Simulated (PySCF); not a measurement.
For cubic BN, PBE (GTH pseudopotentials, Gaussian basis; PySCF) gives:

| Quantity | Result |
|---|---|
| equilibrium lattice constant a | 3.628 Å |
| bulk modulus | 369 GPa |

Q: What does Hartree–Fock in PySCF (GTH pseudopotentials, Gaussian basis) give for the same quantities?

A: 
- lattice constant a: 3.605 Å (drops by 0.6 %)
- bulk modulus: 426 GPa (grows by 15 %)

For comparison: lattice constant a 3.593 Å (measured, corrected for zero-point motion; as tabulated in Goldzak et al. (2022), arXiv:2208.04865); bulk modulus 410 GPa (measured, 0 K value with the zero-point phonon effect removed, sources range from 388 to 410; as tabulated in Mejia-Rodriguez and Trickey (2018), arXiv:1807.09216).

Changes are worked out from the printed values. Each computed lattice constant is uncertain by about 0.02 Å and each bulk modulus by about 3 %, so the change in lattice constant is hardly resolved, while that in bulk modulus is clear.

Unless a cell is named, each level is at its own relaxed cell (PBE 5.97, Hartree–Fock 5.85 Å³/atom).
